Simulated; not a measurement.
# AlH4 (doublet): SPW92, PBE, revPBE over a scan of the distance Al1–H5, 6-31G

How well do these functionals follow the top wave-function level for AlH4 (doublet) over a scan of the distance Al1–H5?

Program: an electronic-structure code, Gaussian basis. Level of theory: 6-31G, all electrons in the functionals. These are calculated values, not measurements.

To be run: SPW92, PBE, revPBE, at 1.290 Å; 1.425 Å; 1.595 Å; 1.728 Å; 1.965 Å; 2.207 Å; 2.579 Å; 2.910 Å; 3.594 Å; 4.319 Å; 5.540 Å.

32 further runs of the same task are left out: 8 for a known fault of the program, 2 for a mislabelled method, 17 that didn't finish, 5 set aside as unsound or not needed.

### Step 1. The system

The geometry derives from a PBE0/def2-TZVP stationary point (not a proven minimum). One bond is set to the value named and the two fragments are kept rigid.

5 atoms, charge 0, spin multiplicity 2.

Atoms are counted from 1 here; the program's logs count them from 0.

Bond lengths: Al1–H4 1.595 Å, Al1–H5 1.595 Å, H2–H3 0.766 Å. Angles: H4–Al1–H5 120.0°.

No dispersion term is added.

The geometry shown and the zero of energy belong to the point 1.595 Å. The yardstick, FCI, and other wave-function levels (R restricted, U unrestricted, valence and pair active spaces) come from earlier runs.

### Step 2. SPW92, 1.290 Å

Contents of in.yaml:

```yaml
crystal:
  periodic: [false, false, false]
  atoms:
    - {symbol: Al, position_ang: [-0.054904, -0.008442, -0.133182]}
    - {symbol: H, position_ang: [0.453685, -0.006787, 1.985358]}
    - {symbol: H, position_ang: [-0.312103, -0.017495, 1.955975]}
    - {symbol: H, position_ang: [0.738264, 1.374721, -0.189211]}
    - {symbol: H, position_ang: [0.589884, -1.124442, -0.186967]}
basis:
  gaussian: {orbitals: 6-31G}
magnetization: {spin_polarized: true, initial_magnetization: 1}
hamiltonian: {xc: {name: SPW92}}
```

Launch:

```
$ dft run in.yaml --threads 1 --pin off --events-out ev --progress --plain --max-ram 2393MiB
```

The log of the run, cut to the lines that bear on the results:

```text
Functional definition: SPW92
  name "SPW92"
  cite "Dirac, Proc. Camb. Phil. Soc. 26, 376 (1930) doi:10.1017/S0305004100016108"
  cite "Slater, Phys. Rev. 81, 385 (1951) doi:10.1103/PhysRev.81.385"
  cite "Perdew & Wang, Phys. Rev. B 45, 13244 (1992) doi:10.1103/PhysRevB.45.13244"
[...]
266 factors; integrals over basis functions are off by at most 1.1e-3 eV
[...]
mean field -6627.06707068 eV, -243.5402228600 hartree, gradient 4.4e-5 eV, S^2 0.750599; 0 other end points of the search recorded, 0 dependent functions left out
reference -6627.06710682 eV, -243.5402241883 hartree; 9, 8 occupied and 12, 13 virtual orbitals, 266 factors
Total energy: -6627.06710682 eV, -243.5402241883 hartree
```

Run time: 0.27 s. Hardware: 1 thread of Arm Neoverse V2, shared host.

From the report: ⟨S²⟩ of the determinant 0.751 (pure doublet: 0.75).

### Step 3. SPW92, 1.425 Å

Contents of in.yaml:

```yaml
crystal:
  periodic: [false, false, false]
  atoms:
    - {symbol: Al, position_ang: [-0.057097, -0.004647, -0.132999]}
    - {symbol: H, position_ang: [0.451492, -0.002992, 1.985541]}
    - {symbol: H, position_ang: [-0.314296, -0.013700, 1.956158]}
    - {symbol: H, position_ang: [0.736071, 1.378516, -0.189028]}
    - {symbol: H, position_ang: [0.655169, -1.237437, -0.192413]}
basis:
  gaussian: {orbitals: 6-31G}
magnetization: {spin_polarized: true, initial_magnetization: 1}
hamiltonian: {xc: {name: SPW92}}
```

The command is unchanged.

The log of the run, cut to the lines that bear on the results:

```text
Functional definition: SPW92
  name "SPW92"
  cite "Dirac, Proc. Camb. Phil. Soc. 26, 376 (1930) doi:10.1017/S0305004100016108"
  cite "Slater, Phys. Rev. 81, 385 (1951) doi:10.1103/PhysRev.81.385"
  cite "Perdew & Wang, Phys. Rev. B 45, 13244 (1992) doi:10.1103/PhysRevB.45.13244"
[...]
266 factors; integrals over basis functions are off by at most 1.1e-3 eV
[...]
mean field -6627.80990335 eV, -243.5675214574 hartree, gradient 4.7e-5 eV, S^2 0.750573; 0 other end points of the search recorded, 0 dependent functions left out
reference -6627.80993990 eV, -243.5675228005 hartree; 9, 8 occupied and 12, 13 virtual orbitals, 266 factors
Total energy: -6627.80993990 eV, -243.5675228005 hartree
```

It took 0.27 s on 1 thread of Arm Neoverse V2, shared host.

From the report: ⟨S²⟩ of the determinant 0.751 (pure doublet: 0.75).

### Step 4. SPW92, 1.595 Å

Contents of in.yaml:

```yaml
crystal:
  periodic: [false, false, false]
  atoms:
    - {symbol: Al, position_ang: [-0.059867, 0.000147, -0.132768]}
    - {symbol: H, position_ang: [0.448722, 0.001802, 1.985772]}
    - {symbol: H, position_ang: [-0.317066, -0.008906, 1.956389]}
    - {symbol: H, position_ang: [0.733301, 1.383310, -0.188797]}
    - {symbol: H, position_ang: [0.737612, -1.380129, -0.199290]}
basis:
  gaussian: {orbitals: 6-31G}
magnetization: {spin_polarized: true, initial_magnetization: 1}
hamiltonian: {xc: {name: SPW92}}
```

Same command.

The log of the run, cut to the lines that bear on the results:

```text
Functional definition: SPW92
  name "SPW92"
  cite "Dirac, Proc. Camb. Phil. Soc. 26, 376 (1930) doi:10.1017/S0305004100016108"
  cite "Slater, Phys. Rev. 81, 385 (1951) doi:10.1103/PhysRev.81.385"
  cite "Perdew & Wang, Phys. Rev. B 45, 13244 (1992) doi:10.1103/PhysRevB.45.13244"
[...]
266 factors; integrals over basis functions are off by at most 1.1e-3 eV
[...]
mean field -6628.11584552 eV, -243.5787646246 hartree, gradient 4.8e-5 eV, S^2 0.750545; 0 other end points of the search recorded, 0 dependent functions left out
reference -6628.11588268 eV, -243.5787659901 hartree; 9, 8 occupied and 12, 13 virtual orbitals, 266 factors
Total energy: -6628.11588268 eV, -243.5787659901 hartree
```

Run time: 0.27 s. Hardware: 1 thread of Arm Neoverse V2, shared host.

From the report: ⟨S²⟩ of the determinant 0.751 (pure doublet: 0.75).

### Step 5. SPW92, 1.728 Å

Contents of in.yaml:

```yaml
crystal:
  periodic: [false, false, false]
  atoms:
    - {symbol: Al, position_ang: [-0.062019, 0.003873, -0.132589]}
    - {symbol: H, position_ang: [0.446570, 0.005528, 1.985951]}
    - {symbol: H, position_ang: [-0.319218, -0.005180, 1.956568]}
    - {symbol: H, position_ang: [0.731149, 1.387036, -0.188618]}
    - {symbol: H, position_ang: [0.801697, -1.491048, -0.204636]}
basis:
  gaussian: {orbitals: 6-31G}
magnetization: {spin_polarized: true, initial_magnetization: 1}
hamiltonian: {xc: {name: SPW92}}
```

Launched as before.

The log of the run, cut to the lines that bear on the results:

```text
Functional definition: SPW92
  name "SPW92"
  cite "Dirac, Proc. Camb. Phil. Soc. 26, 376 (1930) doi:10.1017/S0305004100016108"
  cite "Slater, Phys. Rev. 81, 385 (1951) doi:10.1103/PhysRev.81.385"
  cite "Perdew & Wang, Phys. Rev. B 45, 13244 (1992) doi:10.1103/PhysRevB.45.13244"
[...]
266 factors; integrals over basis functions are off by at most 1.1e-3 eV
[...]
mean field -6628.07335082 eV, -243.5772029732 hartree, gradient 7.2e-5 eV, S^2 0.750526; 0 other end points of the search recorded, 0 dependent functions left out
reference -6628.07338777 eV, -243.5772043310 hartree; 9, 8 occupied and 12, 13 virtual orbitals, 266 factors
Total energy: -6628.07338777 eV, -243.5772043310 hartree
```

It took 0.27 s on 1 thread of Arm Neoverse V2, shared host.

From the report: ⟨S²⟩ of the determinant 0.751 (pure doublet: 0.75).

From 1.595 Å: +0.042 eV.

### Step 6. SPW92, 1.965 Å

Contents of in.yaml:

```yaml
crystal:
  periodic: [false, false, false]
  atoms:
    - {symbol: Al, position_ang: [-0.065869, 0.010536, -0.132268]}
    - {symbol: H, position_ang: [0.442720, 0.012191, 1.986272]}
    - {symbol: H, position_ang: [-0.323068, 0.001483, 1.956889]}
    - {symbol: H, position_ang: [0.727299, 1.393699, -0.188297]}
    - {symbol: H, position_ang: [0.916308, -1.689417, -0.214196]}
basis:
  gaussian: {orbitals: 6-31G}
magnetization: {spin_polarized: true, initial_magnetization: 1}
hamiltonian: {xc: {name: SPW92}}
```

Launched as before.

The log of the run, cut to the lines that bear on the results:

```text
Functional definition: SPW92
  name "SPW92"
  cite "Dirac, Proc. Camb. Phil. Soc. 26, 376 (1930) doi:10.1017/S0305004100016108"
  cite "Slater, Phys. Rev. 81, 385 (1951) doi:10.1103/PhysRev.81.385"
  cite "Perdew & Wang, Phys. Rev. B 45, 13244 (1992) doi:10.1103/PhysRevB.45.13244"
[...]
266 factors; integrals over basis functions are off by at most 1.1e-3 eV
[...]
mean field -6627.69981546 eV, -243.5634758018 hartree, gradient 4.8e-5 eV, S^2 0.750526; 0 other end points of the search recorded, 0 dependent functions left out
reference -6627.69985164 eV, -243.5634771313 hartree; 9, 8 occupied and 12, 13 virtual orbitals, 266 factors
Total energy: -6627.69985164 eV, -243.5634771313 hartree
```

It took 0.3 s on 1 thread of Arm Neoverse V2, shared host.

From the report: ⟨S²⟩ of the determinant 0.751 (pure doublet: 0.75).

From 1.595 Å: +0.416 eV.

### Step 7. SPW92, 2.207 Å

Contents of in.yaml:

```yaml
crystal:
  periodic: [false, false, false]
  atoms:
    - {symbol: Al, position_ang: [-0.069801, 0.017340, -0.131940]}
    - {symbol: H, position_ang: [0.438788, 0.018995, 1.986600]}
    - {symbol: H, position_ang: [-0.327000, 0.008287, 1.957217]}
    - {symbol: H, position_ang: [0.723367, 1.400503, -0.187969]}
    - {symbol: H, position_ang: [1.033338, -1.891970, -0.223958]}
basis:
  gaussian: {orbitals: 6-31G}
magnetization: {spin_polarized: true, initial_magnetization: 1}
hamiltonian: {xc: {name: SPW92}}
```

The command is unchanged.

The log of the run, cut to the lines that bear on the results:

```text
Functional definition: SPW92
  name "SPW92"
  cite "Dirac, Proc. Camb. Phil. Soc. 26, 376 (1930) doi:10.1017/S0305004100016108"
  cite "Slater, Phys. Rev. 81, 385 (1951) doi:10.1103/PhysRev.81.385"
  cite "Perdew & Wang, Phys. Rev. B 45, 13244 (1992) doi:10.1103/PhysRevB.45.13244"
[...]
266 factors; integrals over basis functions are off by at most 1.1e-3 eV
[...]
mean field -6627.17086562 eV, -243.5440372536 hartree, gradient 6.5e-5 eV, S^2 0.750922; 0 other end points of the search recorded, 0 dependent functions left out
reference -6627.17090173 eV, -243.5440385807 hartree; 9, 8 occupied and 12, 13 virtual orbitals, 266 factors
Total energy: -6627.17090173 eV, -243.5440385807 hartree
```

It took 0.3 s on 1 thread of Arm Neoverse V2, shared host.

From the report: ⟨S²⟩ of the determinant 0.751 (pure doublet: 0.75).

From 1.595 Å: +0.945 eV.

### Step 8. SPW92, 2.579 Å

Contents of in.yaml:

```yaml
crystal:
  periodic: [false, false, false]
  atoms:
    - {symbol: Al, position_ang: [-0.075844, 0.027800, -0.131436]}
    - {symbol: H, position_ang: [0.432745, 0.029455, 1.987104]}
    - {symbol: H, position_ang: [-0.333043, 0.018747, 1.957721]}
    - {symbol: H, position_ang: [0.717324, 1.410963, -0.187465]}
    - {symbol: H, position_ang: [1.213234, -2.203334, -0.238964]}
basis:
  gaussian: {orbitals: 6-31G}
magnetization: {spin_polarized: true, initial_magnetization: 1}
hamiltonian: {xc: {name: SPW92}}
```

The command is unchanged.

The log of the run, cut to the lines that bear on the results:

```text
Functional definition: SPW92
  name "SPW92"
  cite "Dirac, Proc. Camb. Phil. Soc. 26, 376 (1930) doi:10.1017/S0305004100016108"
  cite "Slater, Phys. Rev. 81, 385 (1951) doi:10.1103/PhysRev.81.385"
  cite "Perdew & Wang, Phys. Rev. B 45, 13244 (1992) doi:10.1103/PhysRevB.45.13244"
[...]
266 factors; integrals over basis functions are off by at most 1.1e-3 eV
[...]
mean field -6626.38134231 eV, -243.5150228073 hartree, gradient 1.7e-5 eV, S^2 0.759626; 1 other end points of the search recorded, 0 dependent functions left out
reference -6626.38137792 eV, -243.5150241158 hartree; 9, 8 occupied and 12, 13 virtual orbitals, 266 factors
Total energy: -6626.38137792 eV, -243.5150241158 hartree
```

Wall time 0.33 s (1 thread of Arm Neoverse V2, shared host).

From the report: ⟨S²⟩ of the determinant 0.760 (pure doublet: 0.75).

From 1.595 Å: +1.735 eV.

### Step 9. SPW92, 2.910 Å

Contents of in.yaml:

```yaml
crystal:
  periodic: [false, false, false]
  atoms:
    - {symbol: Al, position_ang: [-0.081221, 0.037106, -0.130987]}
    - {symbol: H, position_ang: [0.427368, 0.038761, 1.987553]}
    - {symbol: H, position_ang: [-0.338420, 0.028053, 1.958170]}
    - {symbol: H, position_ang: [0.711947, 1.420269, -0.187016]}
    - {symbol: H, position_ang: [1.373302, -2.480381, -0.252317]}
basis:
  gaussian: {orbitals: 6-31G}
magnetization: {spin_polarized: true, initial_magnetization: 1}
hamiltonian: {xc: {name: SPW92}}
```

Same command.

The log of the run, cut to the lines that bear on the results:

```text
Functional definition: SPW92
  name "SPW92"
  cite "Dirac, Proc. Camb. Phil. Soc. 26, 376 (1930) doi:10.1017/S0305004100016108"
  cite "Slater, Phys. Rev. 81, 385 (1951) doi:10.1103/PhysRev.81.385"
  cite "Perdew & Wang, Phys. Rev. B 45, 13244 (1992) doi:10.1103/PhysRevB.45.13244"
[...]
266 factors; integrals over basis functions are off by at most 1.1e-3 eV
[...]
mean field -6625.86502648 eV, -243.4960485504 hartree, gradient 5.5e-5 eV, S^2 0.792048; 1 other end points of the search recorded, 0 dependent functions left out
reference -6625.86506250 eV, -243.4960498741 hartree; 9, 8 occupied and 12, 13 virtual orbitals, 266 factors
Total energy: -6625.86506250 eV, -243.4960498741 hartree
```

Run time: 0.36 s. Hardware: 1 thread of Arm Neoverse V2, shared host.

From the report: ⟨S²⟩ of the determinant 0.792 (pure doublet: 0.75).

From 1.595 Å: +2.251 eV.

### Step 10. SPW92, 3.594 Å

Contents of in.yaml:

```yaml
crystal:
  periodic: [false, false, false]
  atoms:
    - {symbol: Al, position_ang: [-0.092332, 0.056338, -0.130060]}
    - {symbol: H, position_ang: [0.416257, 0.057993, 1.988480]}
    - {symbol: H, position_ang: [-0.349531, 0.047285, 1.959097]}
    - {symbol: H, position_ang: [0.700836, 1.439501, -0.186089]}
    - {symbol: H, position_ang: [1.704079, -3.052889, -0.279908]}
basis:
  gaussian: {orbitals: 6-31G}
magnetization: {spin_polarized: true, initial_magnetization: 1}
hamiltonian: {xc: {name: SPW92}}
```

Same command.

The log of the run, cut to the lines that bear on the results:

```text
Functional definition: SPW92
  name "SPW92"
  cite "Dirac, Proc. Camb. Phil. Soc. 26, 376 (1930) doi:10.1017/S0305004100016108"
  cite "Slater, Phys. Rev. 81, 385 (1951) doi:10.1103/PhysRev.81.385"
  cite "Perdew & Wang, Phys. Rev. B 45, 13244 (1992) doi:10.1103/PhysRevB.45.13244"
[...]
267 factors; integrals over basis functions are off by at most 1.1e-3 eV
[...]
mean field -6625.40588261 eV, -243.4791753247 hartree, gradient 1.5e-5 eV, S^2 0.779658; 3 other end points of the search recorded, 0 dependent functions left out
reference -6625.40591935 eV, -243.4791766748 hartree; 9, 8 occupied and 12, 13 virtual orbitals, 267 factors
Total energy: -6625.40591935 eV, -243.4791766748 hartree
```

Run time: 0.39 s. Hardware: 1 thread of Arm Neoverse V2, shared host.

From the report: ⟨S²⟩ of the determinant 0.780 (pure doublet: 0.75).

From 1.595 Å: +2.710 eV.

### Step 11. SPW92, 4.319 Å

Contents of in.yaml:

```yaml
crystal:
  periodic: [false, false, false]
  atoms:
    - {symbol: Al, position_ang: [-0.104110, 0.076722, -0.129078]}
    - {symbol: H, position_ang: [0.404479, 0.078377, 1.989462]}
    - {symbol: H, position_ang: [-0.361309, 0.067669, 1.960079]}
    - {symbol: H, position_ang: [0.689058, 1.459885, -0.185107]}
    - {symbol: H, position_ang: [2.054682, -3.659713, -0.309154]}
basis:
  gaussian: {orbitals: 6-31G}
magnetization: {spin_polarized: true, initial_magnetization: 1}
hamiltonian: {xc: {name: SPW92}}
```

Launched as before.

The log of the run, cut to the lines that bear on the results:

```text
Functional definition: SPW92
  name "SPW92"
  cite "Dirac, Proc. Camb. Phil. Soc. 26, 376 (1930) doi:10.1017/S0305004100016108"
  cite "Slater, Phys. Rev. 81, 385 (1951) doi:10.1103/PhysRev.81.385"
  cite "Perdew & Wang, Phys. Rev. B 45, 13244 (1992) doi:10.1103/PhysRevB.45.13244"
[...]
267 factors; integrals over basis functions are off by at most 1.1e-3 eV
[...]
mean field -6625.29319250 eV, -243.4750340392 hartree, gradient 1.7e-5 eV, S^2 0.751882; 3 other end points of the search recorded, 0 dependent functions left out
reference -6625.29323024 eV, -243.4750354261 hartree; 9, 8 occupied and 12, 13 virtual orbitals, 267 factors
Total energy: -6625.29323024 eV, -243.4750354261 hartree
```

Wall time 0.39 s (1 thread of Arm Neoverse V2, shared host).

From the report: ⟨S²⟩ of the determinant 0.752 (pure doublet: 0.75).

From 1.595 Å: +2.823 eV.

### Step 12. SPW92, 5.540 Å

Contents of in.yaml:

```yaml
crystal:
  periodic: [false, false, false]
  atoms:
    - {symbol: Al, position_ang: [-0.123945, 0.111053, -0.127423]}
    - {symbol: H, position_ang: [0.384644, 0.112708, 1.991117]}
    - {symbol: H, position_ang: [-0.381144, 0.102000, 1.961734]}
    - {symbol: H, position_ang: [0.669223, 1.494216, -0.183452]}
    - {symbol: H, position_ang: [2.645147, -4.681689, -0.358408]}
basis:
  gaussian: {orbitals: 6-31G}
magnetization: {spin_polarized: true, initial_magnetization: 1}
hamiltonian: {xc: {name: SPW92}}
```

Same command.

The log of the run, cut to the lines that bear on the results:

```text
Functional definition: SPW92
  name "SPW92"
  cite "Dirac, Proc. Camb. Phil. Soc. 26, 376 (1930) doi:10.1017/S0305004100016108"
  cite "Slater, Phys. Rev. 81, 385 (1951) doi:10.1103/PhysRev.81.385"
  cite "Perdew & Wang, Phys. Rev. B 45, 13244 (1992) doi:10.1103/PhysRevB.45.13244"
[...]
266 factors; integrals over basis functions are off by at most 1.1e-3 eV
[...]
mean field -6625.26076186 eV, -243.4738422353 hartree, gradient 1.6e-5 eV, S^2 0.750004; 2 other end points of the search recorded, 0 dependent functions left out
reference -6625.26080304 eV, -243.4738437488 hartree; 9, 8 occupied and 12, 13 virtual orbitals, 266 factors
Total energy: -6625.26080304 eV, -243.4738437488 hartree
```

It took 0.36 s on 1 thread of Arm Neoverse V2, shared host.

From the report: ⟨S²⟩ of the determinant 0.750 (pure doublet: 0.75).

From 1.595 Å: +2.855 eV.

### Step 13. PBE, 1.290 Å

Contents of in.yaml:

```yaml
crystal:
  periodic: [false, false, false]
  atoms:
    - {symbol: Al, position_ang: [-0.054904, -0.008442, -0.133182]}
    - {symbol: H, position_ang: [0.453685, -0.006787, 1.985358]}
    - {symbol: H, position_ang: [-0.312103, -0.017495, 1.955975]}
    - {symbol: H, position_ang: [0.738264, 1.374721, -0.189211]}
    - {symbol: H, position_ang: [0.589884, -1.124442, -0.186967]}
basis:
  gaussian: {orbitals: 6-31G}
magnetization: {spin_polarized: true, initial_magnetization: 1}
hamiltonian: {xc: {name: PBE}}
output: {orbitals: {seedname: orbitals}}
```

Same command.

The log of the run, cut to the lines that bear on the results:

```text
Functional definition: PBE
  name "PBE"
  cite "Perdew, Burke & Ernzerhof, Phys. Rev. Lett. 77, 3865 (1996) doi:10.1103/PhysRevLett.77.3865"
  parent pbe
[...]
266 factors; integrals over basis functions are off by at most 1.1e-3 eV
[...]
mean field -6653.38735545 eV, -244.5074754848 hartree, gradient 5.8e-5 eV, S^2 0.750725; 0 other end points of the search recorded, 0 dependent functions left out
reference -6653.38739864 eV, -244.5074770721 hartree; 9, 8 occupied and 12, 13 virtual orbitals, 266 factors
Total energy: -6653.38739864 eV, -244.5074770721 hartree
```

Run time: 0.45 s. Hardware: 1 thread of Arm Neoverse V2, shared host.

From the report: ⟨S²⟩ of the determinant 0.751 (pure doublet: 0.75).

### Step 14. PBE, 1.425 Å

Contents of in.yaml:

```yaml
crystal:
  periodic: [false, false, false]
  atoms:
    - {symbol: Al, position_ang: [-0.057097, -0.004647, -0.132999]}
    - {symbol: H, position_ang: [0.451492, -0.002992, 1.985541]}
    - {symbol: H, position_ang: [-0.314296, -0.013700, 1.956158]}
    - {symbol: H, position_ang: [0.736071, 1.378516, -0.189028]}
    - {symbol: H, position_ang: [0.655169, -1.237437, -0.192413]}
basis:
  gaussian: {orbitals: 6-31G}
magnetization: {spin_polarized: true, initial_magnetization: 1}
hamiltonian: {xc: {name: PBE}}
output: {orbitals: {seedname: orbitals}}
```

Same command.

The log of the run, cut to the lines that bear on the results:

```text
Functional definition: PBE
  name "PBE"
  cite "Perdew, Burke & Ernzerhof, Phys. Rev. Lett. 77, 3865 (1996) doi:10.1103/PhysRevLett.77.3865"
  parent pbe
[...]
266 factors; integrals over basis functions are off by at most 1.1e-3 eV
[...]
mean field -6654.13177504 eV, -244.5348324003 hartree, gradient 6.2e-5 eV, S^2 0.750683; 0 other end points of the search recorded, 0 dependent functions left out
reference -6654.13181856 eV, -244.5348339996 hartree; 9, 8 occupied and 12, 13 virtual orbitals, 266 factors
Total energy: -6654.13181856 eV, -244.5348339996 hartree
```

Wall time 0.45 s (1 thread of Arm Neoverse V2, shared host).

From the report: ⟨S²⟩ of the determinant 0.751 (pure doublet: 0.75).

### Step 15. PBE, 1.595 Å

Contents of in.yaml:

```yaml
crystal:
  periodic: [false, false, false]
  atoms:
    - {symbol: Al, position_ang: [-0.059867, 0.000147, -0.132768]}
    - {symbol: H, position_ang: [0.448722, 0.001802, 1.985772]}
    - {symbol: H, position_ang: [-0.317066, -0.008906, 1.956389]}
    - {symbol: H, position_ang: [0.733301, 1.383310, -0.188797]}
    - {symbol: H, position_ang: [0.737612, -1.380129, -0.199290]}
basis:
  gaussian: {orbitals: 6-31G}
magnetization: {spin_polarized: true, initial_magnetization: 1}
hamiltonian: {xc: {name: PBE}}
output: {orbitals: {seedname: orbitals}}
```

Same command.

The log of the run, cut to the lines that bear on the results:

```text
Functional definition: PBE
  name "PBE"
  cite "Perdew, Burke & Ernzerhof, Phys. Rev. Lett. 77, 3865 (1996) doi:10.1103/PhysRevLett.77.3865"
  parent pbe
[...]
266 factors; integrals over basis functions are off by at most 1.1e-3 eV
[...]
mean field -6654.43791255 eV, -244.5460827462 hartree, gradient 6.5e-5 eV, S^2 0.750641; 0 other end points of the search recorded, 0 dependent functions left out
reference -6654.43795623 eV, -244.5460843515 hartree; 9, 8 occupied and 12, 13 virtual orbitals, 266 factors
Total energy: -6654.43795623 eV, -244.5460843515 hartree
```

Run time: 0.45 s. Hardware: 1 thread of Arm Neoverse V2, shared host.

From the report: ⟨S²⟩ of the determinant 0.751 (pure doublet: 0.75).

(Part 1 of 3 ends here.)
